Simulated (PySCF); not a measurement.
# CH₂O: geometry, electronic excitations

What electronic excitations should CH₂O (`C=O`) show?

Computed with PySCF 2.14.0, with density-fitted response routines of our own, on a single molecule in the gas phase. Atoms count from 0, in the outputs and in this text.

### 1 The molecule as given

4 atoms, charge 0, multiplicity 1; geometry from: MMFF94s. The atoms were then displaced at random by about 0.03 Å, so the start is not that level's minimum.

Bonds of the start (Å): C0–O1 1.14, C0–H2 1.14, C0–H3 1.17.

### 2 Relaxing the molecule at PBE0-D3(BJ)/def2-SVP

Job settings and geometry (Å):

```
{"job": {"xc": "PBE0", "basis": "def2-SVP", "d3": "d3bj", "grid": 1, "shake": 0.03, "kind": "geom"}, "charge": 0, "multiplicity": 1}
C      0.049100    -0.074460     0.012590
O      1.175560    -0.231210    -0.010700
H     -0.818120    -0.816000    -0.024770
H     -0.323250     1.031220    -0.007580
```

On the command line:

```console
$ OMP_NUM_THREADS=1 python probes_run.py task.json out
```

The driver reads the jobs from task.json and runs them one after another.

**Question.** This job is followed by: TDDFT PBE0/6-31+G*, vertical, gas phase, core orbitals frozen in the response. Predict these results of the whole session: point group; rotational constants (main isotopes); lowest singlet (PBE0/6-31+G*); brightest single state of those computed; lowest triplet.

The runs gave:

```
                                quantity                        value
                             point group                          C2v
    rotational constants (main isotopes)     281.04, 39.13, 34.35 GHz
           lowest singlet (PBE0/6-31+G*)  4.07 eV (304 nm), f = 0.000
brightest single state of those computed  state 7, 9.81 eV, f = 0.150
                          lowest triplet                      3.39 eV
```

In words: The start was shaken at random, so part of the energy gained undoes that. Over 7 steps the energy fell by 0.296 eV; of the close pairs, C0–O1 changed most, 1.138 to 1.196 Å. The lowest computed singlet (4.07 eV, vertical) stands against 3.49 eV for the lowest singlet in the measured list; the two are paired by order alone, not by symmetry. The lowest computed triplet (3.39 eV, vertical) stands against 3.12 eV for the lowest triplet in the measured list; the two are paired by order alone, not by symmetry. The first singlet state (HOMO→LUMO 0.99) lies at 4.07 eV and is dark; of the 10 states computed, the strongest absorption comes from state 7 at 9.81 eV (the last state computed is bright too, and its partners may lie past the list). The lowest triplet lies 0.68 eV below the lowest singlet (triplets in Tamm-Dancoff, singlets in full TDDFT). States above −ε(HOMO) lie where TDDFT describes them poorly and they hang on the basis; the brightest is among them. The dipole moment, 2.45 D, compares with 2.33 D measured. The polarisability is 19 % below the measured 2.77 Å³.

**Sources of the measured values.**

NIST CCCBDB Release 22 (SRD 101), experimental dipoles reports, for the gas: dipole moment 2.332 D.

NIST CCCBDB Release 22 (SRD 101), experimental polarizabilities reports, for the gas: polarisability 2.77 Å³.

Analytical gradients for NEO-TDDFT (2021), arXiv:2105.05191, experiment column reports, for the gas: excitation to 3A(T1) 3.12 eV; excitation to 1A(S1) 3.49 eV.

From Loos, Scemama, Blondel, Garniron, Caffarel, Jacquemin (2018), arXiv:1807.02045, literature column, for the gas: excitation to 3A 2(n->pi*) 3.5 eV; excitation to 1A 2(n->pi*) 4.07 eV; excitation to 3A 1(pi->pi*) 5.86 eV; excitation to 3B 2(n->3s) 6.83 eV; excitation to 1B 2(n->3s) 7.11 eV; excitation to 3B 2(n->3p) 7.79 eV.

Wall times with 4 atoms in the input: TDDFT PBE0/6-31+G*, 1.1 s; PBE0-D3(BJ)/def2-SVP geometry optimisation, 3.4 s. They ran on one thread of Arm Neoverse V1. Each time covers all that its run computed. The hosts were shared with other jobs.
